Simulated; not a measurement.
## 1T (CdI2-type) HfS₂: properties by level of theory

Reference values: lattice constant a 3.635 Å (measured, temperature not stated, not corrected to a static lattice; as tabulated in Björkman (2014), arXiv:1406.2436); lattice parameter c 5.83 Å (measured, temperature not stated, zero-point anharmonic expansion removed (computed with revB86b-DF2); no thermal correction; as tabulated in Björkman (2014), arXiv:1406.2436); band gap 1.8 eV (measured, temperature not stated, no zero-point or thermal correction, fundamental, indirect, our sources range from 1.80 to 1.96; as tabulated in Rybak et al. (2022), arXiv:2210.12074).

```tsv
level (code)	lattice parameter a (Å)	lattice parameter c (Å)	bulk modulus (GPa)	band gap (eV)
PBE+SOC	3.649	6.822	2.23	1.18
PBEsol	3.592	5.941	15.2	0.93
PBEsol+SOC	3.590	5.943	15.3	0.92
```

Differences from the reference values (errors of the level alone only where the reference is corrected to a static lattice):

| level | lattice constant a (%) | lattice parameter c (%) |
|---|---|---|
| PBE+SOC | +0.39 | +17.0 |
| PBEsol | -1.18 | +1.90 |
| PBEsol+SOC | -1.24 | +1.94 |

Nearest: lattice constant a, not ranked (reference at room or unstated temperature); lattice parameter c, not ranked (reference at room or unstated temperature).

Computed values are for a static lattice. Levels without +SOC have no spin–orbit coupling; where heavier elements are present it shifts gaps, mostly down, and can invert bands.  PBE+SOC: for a layered or molecular solid the relaxed cell lies over 5 % above the published volume, where the minimum can be shallow. PBE+SOC: the cell comes from a level without a dispersion term, which matters for the spacing of layers, chains or molecules. Lattice parameters and bulk moduli come from each level's own relaxed cells. Band gaps are at the measured cell (atoms relaxed with PBEsol), but for PBE+SOC at the level's own relaxed cell. The program's density-functional and Hartree–Fock values are scalar-relativistic unless marked +SOC, with PAW data made under PBE.

Caveats: for a layered or molecular solid the relaxed cell lies over 5 % above the published volume, where the minimum can be shallow (PBE+SOC); the cell comes from a level without a dispersion term, which matters for the spacing of layers, chains or molecules (PBE+SOC, PBEsol, PBEsol+SOC). The program's density-functional and Hartree–Fock values are scalar-relativistic unless marked +SOC, with PAW data made under PBE.

Differences are worked out from the printed values.

The computed numbers hold no vibrational or temperature effects.

The program is a quantum-chemistry and plane-wave code.
